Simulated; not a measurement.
In PBE in a plane-wave PAW code, SiNi₂ in the orthorhombic phase (Pnma; Si on 4c, Ni on 4c, Ni on 4c) relaxes to a = 5.030 Å, b = 3.729 Å, c = 7.070 Å. Its formation energy from the elements is -0.55 eV/atom, with no fitted shifts.

Electronic character: metallic (no gap).

An equation-of-state fit gives a bulk modulus of 181 GPa.

Measured, for comparison: ΔH_f (eV/atom) -0.52 [room temperature; 298 K; as given in Amanda Wang, Ryan Kingsbury, Matthew McDermott et al., Scientific Reports (2021), doi:10.1038/s41598-021-94550-5] against -0.55. The calculation is for a static lattice.

The PBE relaxation kept the symmetry of its start. No spin polarisation was allowed. The references are the lowest solids computed at this level, not always the standard phases.

Potentials: the earlier of the program's two PAW sets.
